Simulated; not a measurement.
TiRh (L1₀ or tetragonal B2, P4/mmm), DFT-PBEsol with PAW potentials, all energies at zero smearing, with the estimated change up to a 700 eV cutoff added, with one set of potentials and settings (totals compare only within such a set). Cell of 2 atoms (1 Ti, 1 Rh): -8814.138 eV.

```csv
element,reference phase,E (eV/atom)
Ti,"P6/mmm, 3 atoms in the cell",-2473.9117
Rh,"Fm-3m, 1 atoms in the cell",-6338.7479
```

Formation energy per atom, worked out: (-8814.138 − 1×(-2473.9117) − 1×(-6338.7479))/2 = -0.739 eV/atom (-71 kJ per mol of atoms), at 0 K, without zero-point energy or fitted corrections.

Measured, for comparison: ΔH_f (eV/atom) -0.77 [room temperature; 298 K; as given in Amanda Wang, Ryan Kingsbury, Matthew McDermott et al., Scientific Reports (2021), doi:10.1038/s41598-021-94550-5] against -0.74. The calculation is for a static lattice.

The first step of the workflow began from a Materials Project structure, measured or hypothetical; the Crystallography Open Database files this formula in space group No. 123, but the cells were not matched. Its standing as an ambient phase is unchecked. The cell was relaxed with PBEsol under the symmetry of its start; of distortions, only those at the zone centre were tested. No spin polarisation was allowed. The references are the lowest solids computed at this level, not always the standard phases.

Potentials: the later of the program's two PAW sets.
